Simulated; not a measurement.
# AlH₃+ (doublet): correlated methods under varied settings at scale of all distances = 2.409

What do other methods and options give for AlH₃+ (doublet) at this geometry, and how long do they take?

Program: an electronic-structure code, Gaussian basis. Level of theory: the settings change from run to run. These are calculated values, not measurements.

17 further runs of the same task are left out: 12 that didn't finish, 5 set aside as unsound or not needed.

**1. The system**

The geometry derives from a PBE0/def2-TZVP stationary point (not a proven minimum). All distances are scaled together.

4 atoms, charge 1, spin multiplicity 2.

Atoms are counted from 1 here; the program's logs count them from 0.

No contacts short enough for the rule that draws bonds.

As a file:

```
Al    0.0000    0.1377    0.0000
H     0.0000    0.5449   -3.7368
H     0.0000    0.5449    3.7368
H     0.0000   -4.7747    0.0000
```

**2. BCCD(T) on ROHF/6-31G***

in.yaml

```yaml
crystal:
  periodic: [false, false, false]
  atoms:
    - {symbol: Al, position_ang: [0.000000, 0.137657, 0.000000]}
    - {symbol: H, position_ang: [0.000000, 0.544872, -3.736837]}
    - {symbol: H, position_ang: [0.000000, 0.544889, 3.736835]}
    - {symbol: H, position_ang: [0.000000, -4.774708, 0.000011]}
basis:
  gaussian: {orbitals: "6-31G*", point_charges: [{charge: 0.50, position_ang: [3.011, 0.717, -0.904]}]}
total_charge: 1
magnetization: {spin_polarized: false, initial_magnetization: 1}
correlation: {method: bccd_t, electrons: valence}
```

Run with:

```bash
$ dft run in.yaml --threads 1 --pin off --events-out ev --progress --plain --max-ram 2393MiB
```

The log of the run, cut to the lines that bear on the results:

```text
Functional definition: HF
  name "HF"
  cite "Fock, Z. Phys. 61, 126 (1930) doi:10.1007/BF01340294"
  parent pbe
[...]
264 factors; integrals over basis functions are off by at most 2.6e-4 eV
[...]
mean field -6608.08192991 eV, -242.8425318054 hartree, gradient 9.0e-7 eV, S^2 0.750000; 10 other end points of the search recorded, 0 dependent functions left out
[...]
determinant -6608.08192991 eV, -242.8425318054 hartree, with singles and doubles -6613.51773039 eV, -243.0422937885 hartree
determinant -6607.72519898 eV, -242.8294221856 hartree, with singles and doubles -6613.60585799 eV, -243.0455324181 hartree
determinant -6607.72511340 eV, -242.8294190404 hartree, with singles and doubles -6613.63030256 eV, -243.0464307395 hartree
determinant -6607.14923568 eV, -242.8082559246 hartree, with singles and doubles -6613.86753989 eV, -243.0551490505 hartree
determinant -6606.34898621 eV, -242.7788472992 hartree, with singles and doubles -6614.46089002 eV, -243.0769542656 hartree
determinant -6606.34420531 eV, -242.7786716043 hartree, with singles and doubles -6614.46268071 eV, -243.0770200724 hartree
determinant -6605.10519465 eV, -242.7331388023 hartree, with no singles and doubles
determinant -6606.34898621 eV, -242.7788472992 hartree, with no singles and doubles
determinant -6606.34420531 eV, -242.7786716043 hartree, with singles and doubles -6615.30241941 eV, -243.1078799002 hartree
[...]
determinant -6608.08192991 eV, -242.8425318054 hartree, with singles and doubles -6613.51773014 eV, -243.0422937795 hartree
determinant -6608.08192991 eV, -242.8425318054 hartree, with singles and doubles -6615.27410488 eV, -243.1068393606 hartree
determinant -6606.93156036 eV, -242.8002565042 hartree, with singles and doubles -6613.75258765 eV, -243.0509246335 hartree
determinant -6606.93156036 eV, -242.8002565042 hartree, with singles and doubles -6615.30301451 eV, -243.1079017697 hartree
the reference fills the natural orbitals of an unrestricted determinant, so it is not stationary
unrestricted determinant -6614.24393180 eV, -243.0689811980 hartree, S^2 1.7504
5 core orbitals not correlated: weight in the atoms' cores, before any rotation towards them, 1.000 or more for the frozen orbitals, at most 0.000 for the correlated occupied ones
reference -6606.93156036 eV, -242.8002565042 hartree; 3, 2 occupied and 17, 18 virtual orbitals, 264 factors
second order -14.53959013 eV of doubles, -0.80013815 eV of singles
cycle   1  -8.37138387 eV  change    7.0e-5 eV  update   9.6e-3
[...]
cycle  47  -8.37256362 eV  change    6.4e-7 eV  update   3.6e-7
perturbative correction -0.00025731 eV, -0.0000094560 hartree
WARN: these amplitudes may be one of several solutions (largest doubles amplitude 0.11, level shift 18.94 eV)
Total energy: -6615.30438129 eV, -243.1079519982 hartree
```

It took 11 s on 1 thread of Intel Xeon at 2.50GHz, shared host.

From the report: correlation -8.3728 eV; largest double amplitude 0.11. The report flags that the cluster equations may have other roots.

**3. HF/6-31G***

in.yaml, as its differences from that of step 2:

```diff
@@ -8,5 +8,6 @@
 basis:
-  gaussian: {orbitals: "6-31G*", point_charges: [{charge: 0.50, position_ang: [3.011, 0.717, -0.904]}]}
+  gaussian: {orbitals: "6-31G*"}
 total_charge: 1
 magnetization: {spin_polarized: false, initial_magnetization: 1}
-correlation: {method: bccd_t, electrons: valence}
+hamiltonian: {xc: hf}
+output: {orbitals: {seedname: orbitals}}
```

The command is unchanged.

The log of the run:

```text
Functional definition: HF
  name "HF"
  cite "Fock, Z. Phys. 61, 126 (1930) doi:10.1007/BF01340294"
  parent pbe
  exchange = exact_x
  correlation = 0
264 factors; integrals over basis functions are off by at most 2.6e-4 eV
mean field evaluation 1: about -6604.3093 eV, gradient 7.1e0 eV
mean field evaluation 2: about -6604.3092 eV, gradient 7.1e0 eV
mean field evaluation 4: about -6600.4774 eV, gradient 1.8e1 eV
mean field evaluation 8: about -6610.0681 eV, gradient 7.2e-2 eV
mean field evaluation 16: about -6609.2878 eV, gradient 6.5e-3 eV
mean field evaluation 32: about -6604.0518 eV, gradient 9.3e0 eV
mean field -6610.06796813 eV, -242.9155173639 hartree, gradient 1.2e-5 eV, S^2 0.750000; 2 other end points of the search recorded, 0 dependent functions left out
reference -6610.06796813 eV, -242.9155173639 hartree; 8, 7 occupied and 17, 18 virtual orbitals, 264 factors
Total energy: -6610.06796813 eV, -242.9155173639 hartree
```

It took 0.69 s on 1 thread of Intel Xeon at 2.50GHz, shared host.

**4. CCSD(T) on ROHF/aug-cc-pVDZ**

in.yaml, as its differences from that of step 3:

```diff
@@ -8,6 +8,5 @@
 basis:
-  gaussian: {orbitals: "6-31G*"}
+  gaussian: {orbitals: aug-cc-pVDZ}
 total_charge: 1
 magnetization: {spin_polarized: false, initial_magnetization: 1}
-hamiltonian: {xc: hf}
-output: {orbitals: {seedname: orbitals}}
+correlation: {method: ccsd_t, electrons: valence, diis_vectors: 1}
```

Launched as before.

The log of the run, cut to the lines that bear on the results:

```text
Functional definition: HF
  name "HF"
  cite "Fock, Z. Phys. 61, 126 (1930) doi:10.1007/BF01340294"
  parent pbe
[...]
522 factors; integrals over basis functions are off by at most 6.4e-4 eV
[...]
mean field -6610.67766944 eV, -242.9379234736 hartree, gradient 1.6e-6 eV, S^2 0.750000; 5 other end points of the search recorded, 0 dependent functions left out
[...]
determinant -6610.67766944 eV, -242.9379234736 hartree, with singles and doubles -6616.32804901 eV, -243.1455710930 hartree
determinant -6610.50775738 eV, -242.9316793206 hartree, with singles and doubles -6616.45431994 eV, -243.1502114640 hartree
determinant -6610.12988730 eV, -242.9177928514 hartree, with singles and doubles -6616.51983018 eV, -243.1526189210 hartree
determinant -6608.95948538 eV, -242.8747813742 hartree, with singles and doubles -6617.27652951 eV, -243.1804271083 hartree
determinant -6608.95948538 eV, -242.8747813742 hartree, with no singles and doubles
determinant -6609.55930255 eV, -242.8968242485 hartree, with singles and doubles -6616.52547725 eV, -243.1528264470 hartree
determinant -6609.55930255 eV, -242.8968242485 hartree, with singles and doubles -6618.01951532 eV, -243.2077313334 hartree
the reference fills the natural orbitals of an unrestricted determinant, so it is not stationary
unrestricted determinant -6616.95177525 eV, -243.1684926094 hartree, S^2 1.7504
5 core orbitals not correlated: weight in the atoms' cores, before any rotation towards them, 1.000 or more for the frozen orbitals, at most 0.000 for the correlated occupied ones
reference -6609.55930255 eV, -242.8968242485 hartree; 3, 2 occupied and 46, 47 virtual orbitals, 522 factors
second order -15.31798943 eV of doubles, -0.80980557 eV of singles
cycle   1  -8.46020557 eV  change    7.2e-6 eV  update   1.0e-6
[...]
cycle   4  -8.46021050 eV  change   -1.4e-6 eV  update   6.1e-7
perturbative correction -0.01135356 eV, -0.0004172358 hartree
WARN: these amplitudes may be one of several solutions (largest doubles amplitude 0.11, level shift 18.15 eV)
Total energy: -6618.03086661 eV, -243.2081484855 hartree
```

Wall time 40 s (1 thread of Intel Xeon at 2.50GHz, shared host).

From the report: correlation -8.4716 eV; T1 0.437; largest double amplitude 0.11. The report flags that the cluster equations may have other roots.

**5. CCSDT/STO-3G**

in.yaml, as its differences from that of step 4:

```diff
@@ -8,5 +8,7 @@
 basis:
-  gaussian: {orbitals: aug-cc-pVDZ}
+  gaussian: {orbitals: STO-3G}
 total_charge: 1
-magnetization: {spin_polarized: false, initial_magnetization: 1}
-correlation: {method: ccsd_t, electrons: valence, diis_vectors: 1}
+magnetization: {spin_polarized: true, initial_magnetization: 1}
+hamiltonian: {xc: {name: PBE}}
+correlation: {method: ccsdt, electrons: all}
+output: {forces: true}
```

Same command.

The log of the run, cut to the lines that bear on the results:

```text
Functional definition: PBE
  name "PBE"
  cite "Perdew, Burke & Ernzerhof, Phys. Rev. Lett. 77, 3865 (1996) doi:10.1103/PhysRevLett.77.3865"
  parent pbe
[...]
165 factors; integrals over basis functions are off by at most 2.3e-8 eV
[...]
mean field -6545.63124315 eV, -240.5475113977 hartree, gradient 7.0e-7 eV, S^2 1.749973; 10 other end points of the search recorded, 0 dependent functions left out
reference -6538.21845991 eV, -240.2750966381 hartree; 8, 7 occupied and 4, 5 virtual orbitals, 165 factors
second order -0.80993859 eV of doubles, -0.11897056 eV of singles
cycle   1  -1.16398041 eV  change   -2.4e-1 eV  update   6.0e-2
[...]
cycle  10  -1.35768836 eV  change   -4.1e-8 eV  update   4.8e-7
[...]
Total energy: -6539.57614827 eV, -240.3249907650 hartree
Atom 0 at     0.000000     0.137657     0.000000 Å, force     0.000000     0.000690    -0.000000 eV/Å
Atom 1 at     0.000000     0.544872    -3.736837 Å, force     0.000000    -0.000380     0.003485 eV/Å
Atom 2 at     0.000000     0.544889     3.736835 Å, force     0.000000    -0.000380    -0.003485 eV/Å
Atom 3 at     0.000000    -4.774708     0.000011 Å, force    -0.000000     0.000071     0.000000 eV/Å
Dipole moment:     0.000000     0.256367    -0.000001 e Å
```

It took 8 s on 1 thread of Intel Xeon at 2.50GHz, shared host.

From the report: ⟨S²⟩ of the determinant 1.750 (pure doublet: 0.75); correlation -1.3577 eV; T1 0.012; largest double amplitude 0.08. The determinant is far from a pure spin state, so its energy mixes those of several spin states (harmless only where they are near-degenerate, as at dissociation). The orbitals are Kohn-Sham ones, so correlation energy and T1 don't compare with those on Hartree-Fock orbitals.

**6. BCCD(T) on UHF/6-31G**

in.yaml, as its differences from that of step 5:

```diff
@@ -8,7 +8,6 @@
 basis:
-  gaussian: {orbitals: STO-3G}
+  gaussian: {orbitals: 6-31G}
 total_charge: 1
 magnetization: {spin_polarized: true, initial_magnetization: 1}
-hamiltonian: {xc: {name: PBE}}
-correlation: {method: ccsdt, electrons: all}
-output: {forces: true}
+correlation: {method: bccd_t, electrons: outside_noble_gas}
+scf: {omitted_lower_state_checks: [cluster_reference]}
```

Launched as before.

The log of the run, cut to the lines that bear on the results:

```text
Functional definition: HF
  name "HF"
  cite "Fock, Z. Phys. 61, 126 (1930) doi:10.1007/BF01340294"
  parent pbe
[...]
236 factors; integrals over basis functions are off by at most 4.5e-4 eV
[...]
mean field -6616.39251747 eV, -243.1479402652 hartree, gradient 1.7e-6 eV, S^2 1.750461; 16 other end points of the search recorded, 0 dependent functions left out
5 core orbitals not correlated: weight in the atoms' cores, before any rotation towards them, 1.000 or more for the frozen orbitals, at most 0.000 for the correlated occupied ones
reference -6616.39251747 eV, -243.1479402652 hartree; 3, 2 occupied and 11, 12 virtual orbitals, 236 factors
second order -0.58666537 eV of doubles, -0.00000000 eV of singles
cycle   1  -0.84154610 eV  change   -2.5e-1 eV  update   6.4e-2
[...]
cycle  18  -1.02427518 eV  change   -1.4e-6 eV  update   4.9e-6
perturbative correction -0.00004301 eV, -0.0000015807 hartree
Total energy: -6617.41683566 eV, -243.1855832644 hartree
Checks for a lower state left out: cluster_reference
```

Wall time 2.7 s (1 thread of Intel Xeon at 2.50GHz, shared host).

From the report: ⟨S²⟩ of the determinant 1.750 (pure doublet: 0.75); correlation -1.0243 eV; largest double amplitude 0.09. The determinant is far from a pure spin state, so its energy mixes those of several spin states (harmless only where they are near-degenerate, as at dissociation).

(Continued in part 2 of 2.)
